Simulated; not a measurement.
**The cluster Ca2Si−: spin-state energies by level**

Is the doublet the ground state of the cluster Ca2Si−? Other spin states are computed and compared level by level.

Method: as each input shows; program: unnamed code, Gaussian basis.

Plan: quartet, relaxed (PBE0-D4/def2-TZVPD, PBE-D4/def2-TZVPD, r2SCAN-D4/def2-TZVPD, HSE06-D4/def2-TZVPD, PBE-QIDH/def2-TZVPD, CAM-B3LYP-D4/def2-TZVPD, ωB97M-V/def2-TZVPD, B2PLYP/def2-TZVPD, HF/STO-3G, CCSD(T)/def2-TZVPPD, MP2/def2-TZVPD, RPA/def2-TZVPD); the doublet's energies come from earlier runs.

1 further run of the same task is left out (set aside as unsound or not needed). Runs told in other sessions of the task aren't counted.

### 1 The structure

The geometry is that of the doublet, from an earlier relaxation (B3LYP-D4/def2-TZVPD). At that level it is the lowest of the isomers that a small search found.

3 atoms, charge -1, spin multiplicity 2.

Atoms are counted from 1 here; the program's logs count them from 0.

Bond lengths: Ca1–Si3 2.748 Å, Ca2–Si3 2.748 Å. Angles: Ca1–Si3–Ca2 83.0°.

The ion is computed in the gas phase, without counter-ions or solvent.

### 2 Relaxing the quartet

File in.yaml:

```yaml
crystal:
  periodic: [false, false, false]
  atoms:
    - {symbol: Ca, position_ang: [0.013977, -0.037508, 0.003823]}
    - {symbol: Ca, position_ang: [-0.872322, 0.163201, 3.529993]}
    - {symbol: Si, position_ang: [0.264944, -1.853993, 2.050484]}
basis:
  gaussian: {orbitals: def2-TZVPD}
total_charge: -1
magnetization: {spin_polarized: true, initial_magnetization: 3}
hamiltonian: {xc: {name: B3LYP}, dispersion: d4}
scf: {lower_state_search: "off"}
output: {orbitals: {seedname: orbitals}}
relax: {f_tol: 0.02, max_steps: 100}
```

On the command line:

```console
> dft run in.yaml --threads 4 --pin off --events-out ev --progress --plain --max-ram 3916MiB
```

The log of the run:

```text
Functional definition: B3LYP
  name "B3LYP"
  cite "Stephens, Devlin, Chabalowski & Frisch, J. Phys. Chem. 98, 11623 (1994) doi:10.1021/j100096a001"
  cite "Becke, Phys. Rev. A 38, 3098 (1988) doi:10.1103/PhysRevA.38.3098"
  cite "Lee, Yang & Parr, Phys. Rev. B 37, 785 (1988) doi:10.1103/PhysRevB.37.785"
  cite "Vosko, Wilk & Nusair, Can. J. Phys. 58, 1200 (1980) doi:10.1139/p80-159"
  parameter a0 = 0.2
  parameter ax = 0.72
  parameter ac = 0.81
  exchange = (1 - a0 - ax)*slater_x + ax*b88_x + a0*exact_x
  correlation = (1 - ac)*vwn_rpa_c + ac*lyp_c
these checks for a lower state are left out or cut short: stability, starts, cluster_reference, orbital_swaps, neighbouring_geometries, increment
1080 factors; integrals over basis functions are off by at most 1.6e-4 eV
mean field evaluation 1: about -44753.6654 eV, gradient 3.6e0 eV
mean field evaluation 2: about -44753.7386 eV, gradient 2.4e0 eV
mean field evaluation 4: about -44753.8122 eV, gradient 4.1e-1 eV
mean field evaluation 8: about -44753.8284 eV, gradient 1.3e-1 eV
mean field evaluation 16: about -44753.8294 eV, gradient 1.3e-3 eV
mean field -44753.82937767 eV, -1644.6728943944 hartree, gradient 4.1e-6 eV, S^2 3.785436; 0 other end points of the search recorded, 0 dependent functions left out
the calculation of the forces begins
reference -44753.82955692 eV, -1644.6729009815 hartree; 29, 26 occupied and 86, 89 virtual orbitals, 1080 factors
relax step   1: F+E_penalty+E_count = -44753.98233749 eV  Δ(F+E_penalty+E_count) = +0.000e0 eV  max|allowed force component| = 7.290e-1 eV/Å  Δτ_max = 0.0000 Å  (20 SCF iters, accepted)
these checks for a lower state are left out or cut short: stability, starts, cluster_reference, orbital_swaps, neighbouring_geometries, increment
1080 factors; integrals over basis functions are off by at most 1.7e-4 eV
mean field evaluation 32: about -44753.9480 eV, gradient 7.7e-3 eV
mean field -44753.94796704 eV, -1644.6772524734 hartree, gradient 2.7e-6 eV, S^2 3.789227; 0 other end points of the search recorded, 0 dependent functions left out
the calculation of the forces begins
reference -44753.94814801 eV, -1644.6772591239 hartree; 29, 26 occupied and 86, 89 virtual orbitals, 1080 factors
relax step   2: F+E_penalty+E_count = -44754.12726894 eV  Δ(F+E_penalty+E_count) = -1.449e-1 eV  max|allowed force component| = 3.898e-1 eV/Å  Δτ_max = 0.1949 Å  (27 SCF iters, accepted)
these checks for a lower state are left out or cut short: stability, starts, cluster_reference, orbital_swaps, neighbouring_geometries, increment
1080 factors; integrals over basis functions are off by at most 1.7e-4 eV
mean field -44753.93841023 eV, -1644.6769012671 hartree, gradient 2.8e-6 eV, S^2 3.786739; 0 other end points of the search recorded, 0 dependent functions left out
the calculation of the forces begins
reference -44753.93859309 eV, -1644.6769079870 hartree; 29, 26 occupied and 86, 89 virtual orbitals, 1080 factors
relax step   3: F+E_penalty+E_count = -44754.31401234 eV  Δ(F+E_penalty+E_count) = -1.867e-1 eV  max|allowed force component| = 2.057e-1 eV/Å  Δτ_max = 0.1936 Å  (26 SCF iters, accepted)
these checks for a lower state are left out or cut short: stability, starts, cluster_reference, orbital_swaps, neighbouring_geometries, increment
1080 factors; integrals over basis functions are off by at most 1.6e-4 eV
mean field -44753.89336594 eV, -1644.6752459199 hartree, gradient 2.3e-6 eV, S^2 3.781256; 0 other end points of the search recorded, 0 dependent functions left out
the calculation of the forces begins
reference -44753.89355099 eV, -1644.6752527202 hartree; 29, 26 occupied and 86, 89 virtual orbitals, 1080 factors
relax step   4: F+E_penalty+E_count = -44754.28890450 eV  Δ(F+E_penalty+E_count) = +2.511e-2 eV  max|allowed force component| = 2.573e-1 eV/Å  Δτ_max = 0.1947 Å  (26 SCF iters, rejected (line search))
these checks for a lower state are left out or cut short: stability, starts, cluster_reference, orbital_swaps, neighbouring_geometries, increment
1080 factors; integrals over basis functions are off by at most 1.7e-4 eV
mean field evaluation 64: about -44753.9197 eV, gradient 3.8e-6 eV
mean field -44753.91966643 eV, -1644.6762124452 hartree, gradient 3.8e-6 eV, S^2 3.784274; 0 other end points of the search recorded, 0 dependent functions left out
the calculation of the forces begins
reference -44753.91985007 eV, -1644.6762191937 hartree; 29, 26 occupied and 86, 89 virtual orbitals, 1080 factors
relax step   5: F+E_penalty+E_count = -44754.31938542 eV  Δ(F+E_penalty+E_count) = -5.373e-3 eV  max|allowed force component| = 1.186e-1 eV/Å  Δτ_max = 0.0949 Å  (22 SCF iters, accepted)
these checks for a lower state are left out or cut short: stability, starts, cluster_reference, orbital_swaps, neighbouring_geometries, increment
1080 factors; integrals over basis functions are off by at most 1.7e-4 eV
mean field -44753.92610719 eV, -1644.6764491386 hartree, gradient 3.1e-6 eV, S^2 3.785047; 0 other end points of the search recorded, 0 dependent functions left out
the calculation of the forces begins
reference -44753.92629049 eV, -1644.6764558748 hartree; 29, 26 occupied and 86, 89 virtual orbitals, 1080 factors
relax step   6: F+E_penalty+E_count = -44754.32305107 eV  Δ(F+E_penalty+E_count) = -3.666e-3 eV  max|allowed force component| = 4.666e-2 eV/Å  Δτ_max = 0.0277 Å  (26 SCF iters, accepted)
these checks for a lower state are left out or cut short: stability, starts, cluster_reference, orbital_swaps, neighbouring_geometries, increment
1080 factors; integrals over basis functions are off by at most 1.7e-4 eV
mean field -44753.92934420 eV, -1644.6765680963 hartree, gradient 2.5e-6 eV, S^2 3.785389; 0 other end points of the search recorded, 0 dependent functions left out
the calculation of the forces begins
reference -44753.92952725 eV, -1644.6765748233 hartree; 29, 26 occupied and 86, 89 virtual orbitals, 1080 factors
relax step   7: F+E_penalty+E_count = -44754.32354547 eV  Δ(F+E_penalty+E_count) = -4.944e-4 eV  max|allowed force component| = 7.344e-3 eV/Å  Δτ_max = 0.0129 Å  (20 SCF iters, accepted)
Total energy: -44754.32372852 eV, -1644.6910614530 hartree
Atom 0 at     0.143877    -0.127276    -0.408550 Å, force     0.001271     0.001033    -0.007344 eV/Å
Atom 1 at    -0.954610     0.121485     3.961817 Å, force    -0.002313     0.001845     0.006918 eV/Å
Atom 2 at     0.217332    -1.722509     2.031032 Å, force     0.001042    -0.002877     0.000426 eV/Å
Dipole moment:     0.001686    -0.004656     0.000689 e Å
Checks for a lower state left out: stability, starts, cluster_reference, orbital_swaps, neighbouring_geometries, increment
```

Wall time 17 s (4 threads of Arm Neoverse V1, shared host).

Along the way: (the energy doesn't fall at every step)

```csv
step,energy from step 1 (eV),largest force component (eV/Å)
1,0.0000,0.7290
2,-0.1449,0.3898
3,-0.3317,0.2057
4,-0.3066,0.2573
5,-0.3370,0.1186
6,-0.3407,0.0467
7,-0.3412,0.0073
```

Distances of close pairs at the start and the end, largest changes first:

```csv
bond,before (Å),after (Å),change (Å)
Ca2–Si3,2.748,2.916,+0.168
Ca1–Si3,2.748,2.916,+0.168
```

### 3 Quartet, PBE0-D4/def2-TZVPD

start.molden holds the orbitals of an earlier run on this state, given as this run's starting guess.

File in.yaml:

```yaml
crystal:
  periodic: [false, false, false]
  atoms:
    - {symbol: Ca, position_ang: [0.143877, -0.127276, -0.408550]}
    - {symbol: Ca, position_ang: [-0.954610, 0.121485, 3.961817]}
    - {symbol: Si, position_ang: [0.217332, -1.722509, 2.031032]}
basis:
  gaussian: {orbitals: def2-TZVPD, initial_orbitals: start.molden}
total_charge: -1
magnetization: {spin_polarized: true, initial_magnetization: 3}
hamiltonian: {xc: pbe0, dispersion: d4}
output: {orbitals: {seedname: orbitals}}
```

Same command.

The log of the run:

```text
Functional definition: PBE0
  name "PBE0"
  cite "Adamo & Barone, J. Chem. Phys. 110, 6158 (1999) doi:10.1063/1.478522"
  cite "Perdew, Burke & Ernzerhof, Phys. Rev. Lett. 77, 3865 (1996) doi:10.1103/PhysRevLett.77.3865"
  parent pbe
  parameter a = 0.25
  parameter kappa = 0.804
  parameter beta = 0.06672455060314922
  exchange = (1 - a)*pbe_x(kappa = kappa, mu = beta*pi^2/3) + a*exact_x
  correlation = pbe_c(beta = beta)
1024 factors; integrals over basis functions are off by at most 6.7e-4 eV
mean field evaluation 1: about -44739.5696 eV, gradient 3.1e0 eV
mean field evaluation 2: about -44739.6289 eV, gradient 1.3e-1 eV
mean field evaluation 4: about -44739.6633 eV, gradient 1.9e-2 eV
mean field evaluation 8: about -44739.6633 eV, gradient 8.5e-5 eV
mean field evaluation 16: about -44739.6223 eV, gradient 3.5e-1 eV
mean field evaluation 32: about -44739.6633 eV, gradient 2.7e-4 eV
mean field -44739.66334653 eV, -1644.1523023521 hartree, gradient 1.8e-5 eV, S^2 3.837618; 7 other end points of the search recorded, 0 dependent functions left out
reference -44739.66337177 eV, -1644.1523032796 hartree; 29, 26 occupied and 86, 89 virtual orbitals, 1024 factors
Total energy: -44739.86837316 eV, -1644.1598369416 hartree
```

It took 6 s on 4 threads of Arm Neoverse V1, shared host.

From the report: HOMO -0.25 eV, LUMO 1.34 eV (over both spins); ⟨S²⟩ 3.838 (pure: 3.75).

### 4 Quartet, PBE-D4/def2-TZVPD

in.yaml: that of step 3 with these lines changed.

```diff
@@ -10,3 +10,4 @@
 magnetization: {spin_polarized: true, initial_magnetization: 3}
-hamiltonian: {xc: pbe0, dispersion: d4}
+hamiltonian: {xc: pbe, dispersion: d4}
+scf: {omitted_lower_state_checks: [starts]}
 output: {orbitals: {seedname: orbitals}}
```

Launched as before.

The log of the run:

```text
Functional definition: PBE
  name "PBE"
  cite "Perdew, Burke & Ernzerhof, Phys. Rev. Lett. 77, 3865 (1996) doi:10.1103/PhysRevLett.77.3865"
  parent pbe
  parameter kappa = 0.804
  parameter beta = 0.06672455060314922
  exchange = pbe_x(kappa = kappa, mu = beta*pi^2/3)
  correlation = pbe_c(beta = beta)
these checks for a lower state are left out or cut short: starts
1009 factors; their error is unknown
mean field evaluation 1: about -44736.5948 eV, gradient 5.9e0 eV
mean field evaluation 2: about -44736.6786 eV, gradient 1.8e-1 eV
mean field evaluation 4: about -44736.5974 eV, gradient 1.2e-1 eV
mean field evaluation 8: about -44736.5975 eV, gradient 2.1e-5 eV
mean field -44736.59745689 eV, -1644.0396329857 hartree, gradient 2.0e-5 eV, S^2 3.787123; 0 other end points of the search recorded, 0 dependent functions left out
reference -44736.59749020 eV, -1644.0396342099 hartree; 29, 26 occupied and 86, 89 virtual orbitals, 1009 factors
Total energy: -44736.83072553 eV, -1644.0482054504 hartree
Checks for a lower state left out: starts
```

Wall time 2.1 s (4 threads of Arm Neoverse V1, shared host).

From the report: HOMO 0.36 eV, LUMO 0.65 eV (over both spins); ⟨S²⟩ 3.787 (pure: 3.75). Doubts: highest occupied level lies above zero.

### 5 Quartet, r2SCAN-D4/def2-TZVPD

in.yaml: that of step 4 with these lines changed.

```diff
@@ -10,3 +10,3 @@
 magnetization: {spin_polarized: true, initial_magnetization: 3}
-hamiltonian: {xc: pbe, dispersion: d4}
+hamiltonian: {xc: r2scan, dispersion: d4}
 scf: {omitted_lower_state_checks: [starts]}
```

The command is unchanged.

The log of the run:

```text
Functional definition: r2SCAN
  name "r2SCAN"
  cite "Furness, Kaplan, Ning, Perdew & Sun, J. Phys. Chem. Lett. 11, 8208 (2020) doi:10.1021/acs.jpclett.0c02405"
  cite "Furness, Kaplan, Ning, Perdew & Sun, J. Phys. Chem. Lett. 11, 9248 (2020) doi:10.1021/acs.jpclett.0c03077"
  parent r2scan
  parameter k0 = 0.174
  parameter k1 = 0.065
  parameter a1 = 4.9479
  exchange = r2scan_x(k0 = k0, k1 = k1, a1 = a1)
  correlation = r2scan_c
these checks for a lower state are left out or cut short: starts
1009 factors; their error is unknown
mean field evaluation 1: about -44749.6961 eV, gradient 3.8e0 eV
mean field evaluation 2: about -44749.7447 eV, gradient 1.4e-1 eV
mean field evaluation 4: about -44749.6602 eV, gradient 1.4e-2 eV
mean field evaluation 8: about -44749.6602 eV, gradient 2.2e-5 eV
mean field -44749.66019156 eV, -1644.5196796307 hartree, gradient 2.2e-5 eV, S^2 3.886954; 0 other end points of the search recorded, 0 dependent functions left out
reference -44749.66023414 eV, -1644.5196811954 hartree; 29, 26 occupied and 86, 89 virtual orbitals, 1009 factors
Total energy: -44749.70191552 eV, -1644.5212129579 hartree
Checks for a lower state left out: starts
```

Wall time 7 s (4 threads of Arm Neoverse V1, shared host).

HOMO 0.21 eV, LUMO 0.85 eV (over both spins); ⟨S²⟩ 3.887 (pure: 3.75). Doubts: highest occupied level lies above zero.

### 6 Quartet, HSE06-D4/def2-TZVPD

in.yaml: that of step 5 with these lines changed.

```diff
@@ -10,3 +10,3 @@
 magnetization: {spin_polarized: true, initial_magnetization: 3}
-hamiltonian: {xc: r2scan, dispersion: d4}
+hamiltonian: {xc: hse06, dispersion: d4}
 scf: {omitted_lower_state_checks: [starts]}
```

Same command.

The log of the run:

```text
Functional definition: HSE06
  name "HSE06"
  cite "Heyd, Scuseria & Ernzerhof, J. Chem. Phys. 118, 8207 (2003) doi:10.1063/1.1564060"
  cite "Krukau, Vydrov, Izmaylov & Scuseria, J. Chem. Phys. 125, 224106 (2006) doi:10.1063/1.2404663"
  cite "Heyd & Scuseria, J. Chem. Phys. 120, 7274 (2004) doi:10.1063/1.1668634"
  cite "Ernzerhof & Perdew, J. Chem. Phys. 109, 3313 (1998) doi:10.1063/1.476928"
  cite "Perdew, Burke & Ernzerhof, Phys. Rev. Lett. 77, 3865 (1996) doi:10.1103/PhysRevLett.77.3865"
  parent pbe
  parameter a = 0.25
  parameter omega = 0.11/bohr
  # The whole range is PBE's own exchange, as in plane waves. The composition of these papers is wPBEh.
  exchange = pbe_x - a*pbe_x_sr(omega) + a*exact_x_sr(omega)
  correlation = pbe_c
these checks for a lower state are left out or cut short: starts
1024 factors; integrals over basis functions are off by at most 6.7e-4 eV
122 factors; integrals over basis functions are off by at most 5.3e-6 eV
mean field evaluation 1: about -44739.0224 eV, gradient 3.0e-1 eV
mean field evaluation 2: about -44739.0561 eV, gradient 1.9e-1 eV
mean field evaluation 4: about -44739.0570 eV, gradient 4.6e-3 eV
mean field -44739.05702041 eV, -1644.1300202779 hartree, gradient 3.5e-5 eV, S^2 3.826618; 0 other end points of the search recorded, 0 dependent functions left out
reference -44739.05705397 eV, -1644.1300215113 hartree; 29, 26 occupied and 86, 89 virtual orbitals, 1024 factors
Total energy: -44739.26037296 eV, -1644.1374933466 hartree
Checks for a lower state left out: starts
```

Run time: 3 s. Hardware: 4 threads of Arm Neoverse V1, shared host.

Report: HOMO 0.10 eV, LUMO 0.99 eV (over both spins); ⟨S²⟩ 3.827 (pure: 3.75). Doubts: highest occupied level lies above zero.

### 7 Quartet, PBE-QIDH/def2-TZVPD

in.yaml: that of step 6 with these lines changed.

```diff
@@ -10,4 +10,3 @@
 magnetization: {spin_polarized: true, initial_magnetization: 3}
-hamiltonian: {xc: hse06, dispersion: d4}
+hamiltonian: {xc: {name: PBE-QIDH}}
 scf: {omitted_lower_state_checks: [starts]}
-output: {orbitals: {seedname: orbitals}}
```

The command is unchanged.

The log of the run:

```text
Functional definition: PBE-QIDH
  name "PBE-QIDH"
  cite "Brémond, Sancho-García, Pérez-Jiménez & Adamo, J. Chem. Phys. 141, 031101 (2014) doi:10.1063/1.4890314"
  cite "Perdew, Burke & Ernzerhof, Phys. Rev. Lett. 77, 3865 (1996) doi:10.1103/PhysRevLett.77.3865"
  parameter a = 3^(-1/3)
  parameter c = 1/3
  exchange = (1 - a)*pbe_x + a*exact_x
  correlation = (1 - c)*pbe_c + c*(mp2_os + mp2_ss)
these checks for a lower state are left out or cut short: starts
1024 factors; integrals over basis functions are off by at most 6.7e-4 eV
mean field evaluation 1: about -44726.1292 eV, gradient 1.0e1 eV
mean field evaluation 2: about -44726.3877 eV, gradient 5.6e-1 eV
mean field evaluation 4: about -44726.4712 eV, gradient 1.1e-1 eV
mean field evaluation 8: about -44726.4716 eV, gradient 2.0e-6 eV
mean field -44726.47156958 eV, -1643.6675134907 hartree, gradient 2.7e-6 eV, S^2 4.030699; 0 other end points of the search recorded, 0 dependent functions left out
15 core orbitals not correlated: weight in the atoms' cores, before any rotation towards them, 1.000 or more for the frozen orbitals, at most 0.000 for the correlated occupied ones
reference -44726.47157991 eV, -1643.6675138705 hartree; 14, 11 occupied and 86, 89 virtual orbitals, 1024 factors
second order -15.35125634 eV of doubles, -0.00000000 eV of singles
Total energy: -44731.58866536 eV, -1643.8555632922 hartree
Checks for a lower state left out: starts
```

Run time: 5.5 s. Hardware: 4 threads of Arm Neoverse V1, shared host.

⟨S²⟩ 4.031 (pure: 3.75). Doubts: spin contamination.

### 8 Quartet, CAM-B3LYP-D4/def2-TZVPD

in.yaml: that of step 7 with these lines changed.

```diff
@@ -10,3 +10,4 @@
 magnetization: {spin_polarized: true, initial_magnetization: 3}
-hamiltonian: {xc: {name: PBE-QIDH}}
+hamiltonian: {xc: {name: CAM-B3LYP}, dispersion: d4}
 scf: {omitted_lower_state_checks: [starts]}
+output: {orbitals: {seedname: orbitals}}
```

The command is unchanged.

The log of the run:

```text
Functional definition: CAM-B3LYP
  name "CAM-B3LYP"
  cite "Yanai, Tew & Handy, Chem. Phys. Lett. 393, 51 (2004) doi:10.1016/j.cplett.2004.06.011"
  cite "Iikura, Tsuneda, Yanai & Hirao, J. Chem. Phys. 115, 3540 (2001) doi:10.1063/1.1383587"
  cite "Becke, Phys. Rev. A 38, 3098 (1988) doi:10.1103/PhysRevA.38.3098"
  cite "Lee, Yang & Parr, Phys. Rev. B 37, 785 (1988) doi:10.1103/PhysRevB.37.785"
  cite "Vosko, Wilk & Nusair, Can. J. Phys. 58, 1200 (1980) doi:10.1139/p80-159"
  parameter alpha = 0.19
  parameter beta = 0.46
  parameter omega = 0.33/bohr
  parameter ac = 0.81
  # Exact exchange under (alpha + beta erf(omega r))/r, Becke's under what is left of 1/r.
  exchange = (1 - alpha - beta)*b88_x + beta*b88_x_sr(omega) + alpha*exact_x + beta*exact_x_lr(omega)
  correlation = (1 - ac)*vwn5_c + ac*lyp_c
these checks for a lower state are left out or cut short: starts
1024 factors; integrals over basis functions are off by at most 6.7e-4 eV
327 factors; integrals over basis functions are off by at most 2.5e-5 eV
mean field evaluation 1: about -44753.6993 eV, gradient 3.3e0 eV
mean field evaluation 2: about -44753.7576 eV, gradient 1.0e-1 eV
mean field evaluation 4: about -44753.7812 eV, gradient 5.7e-3 eV
mean field evaluation 8: about -44753.7812 eV, gradient 3.7e-5 eV
mean field -44753.78119861 eV, -1644.6711238464 hartree, gradient 3.7e-5 eV, S^2 3.832514; 0 other end points of the search recorded, 0 dependent functions left out
reference -44753.78128779 eV, -1644.6711271237 hartree; 29, 26 occupied and 86, 89 virtual orbitals, 1024 factors
Total energy: -44754.00799006 eV, -1644.6794582784 hartree
Checks for a lower state left out: starts
```

Wall time 3.5 s (4 threads of Arm Neoverse V1, shared host).

From the report: HOMO -0.93 eV, LUMO 2.11 eV (over both spins); ⟨S²⟩ 3.833 (pure: 3.75).

### 9 Quartet, ωB97M-V/def2-TZVPD

in.yaml: that of step 8 with these lines changed.

```diff
@@ -10,3 +10,3 @@
 magnetization: {spin_polarized: true, initial_magnetization: 3}
-hamiltonian: {xc: {name: CAM-B3LYP}, dispersion: d4}
+hamiltonian: {xc: {name: wB97M-V}}
 scf: {omitted_lower_state_checks: [starts]}
```

Same command.

The log of the run:

```text
Functional definition: wB97M-V
  name "wB97M-V"
  cite "Mardirossian & Head-Gordon, J. Chem. Phys. 144, 214110 (2016) doi:10.1063/1.4952647"
  cite "Becke, J. Chem. Phys. 107, 8554 (1997) doi:10.1063/1.475007"
  cite "Vydrov & Van Voorhis, J. Chem. Phys. 133, 244103 (2010) doi:10.1063/1.3521275"
  # Of w^i u^j: cxij and so on, Table III.
  parameter omega = 0.3/bohr
  parameter cx = 0.15
  parameter cx01 = 1.007
  parameter cx10 = 0.259
  parameter css00 = 0.443
  parameter css04 = -1.437
  parameter css10 = -4.535
  parameter css20 = -3.390
  parameter css43 = 4.278
  parameter cos00 = 1.000
  parameter cos10 = 1.358
  parameter cos20 = 2.924
  parameter cos21 = -8.812
  parameter cos60 = -1.390
  parameter cos61 = 9.142
  parameter b = 6.0
  parameter c = 0.01
  gx(w, u) = 1 - cx + cx01*u + cx10*w
  gss(w, u) = css00 + css04*u^4 + css10*w + css20*w^2 + css43*w^4*u^3
  gos(w, u) = cos00 + cos10*w + (cos20 + cos21*u)*w^2 + (cos60 + cos61*u)*w^6
  exchange = spin_sum(e_x_unif_sr(omega)*gx(b97_w, b97_u_x)) + cx*exact_x_sr(omega) + exact_x_lr(omega)
  correlation = spin_sum(e_c_pw_mod_same_spin*gss(b97_w, b97_u_same))
      + integral(e_c_pw_mod_opposite_spin*gos(b97_w_opposite, b97_u_opposite)) + vv10(b, c)
these checks for a lower state are left out or cut short: starts
1024 factors; integrals over basis functions are off by at most 6.7e-4 eV
308 factors; integrals over basis functions are off by at most 3.6e-5 eV
mean field evaluation 1: about -44749.8586 eV, gradient 5.4e0 eV
mean field evaluation 2: about -44750.0189 eV, gradient 3.0e-1 eV
mean field evaluation 4: about -44750.0448 eV, gradient 3.6e-2 eV
mean field evaluation 8: about -44750.0449 eV, gradient 2.2e-5 eV
mean field -44750.04486502 eV, -1644.5338161198 hartree, gradient 2.2e-5 eV, S^2 3.777933; 0 other end points of the search recorded, 0 dependent functions left out
reference -44750.04489738 eV, -1644.5338173089 hartree; 29, 26 occupied and 86, 89 virtual orbitals, 1024 factors
Total energy: -44750.04489738 eV, -1644.5338173089 hartree
Checks for a lower state left out: starts
```

Wall time 13 s (4 threads of Arm Neoverse V1, shared host); peak memory 0.58 GiB.

HOMO -1.30 eV, LUMO 2.53 eV (over both spins); ⟨S²⟩ 3.778 (pure: 3.75).

(Continued in part 2 of 2.)
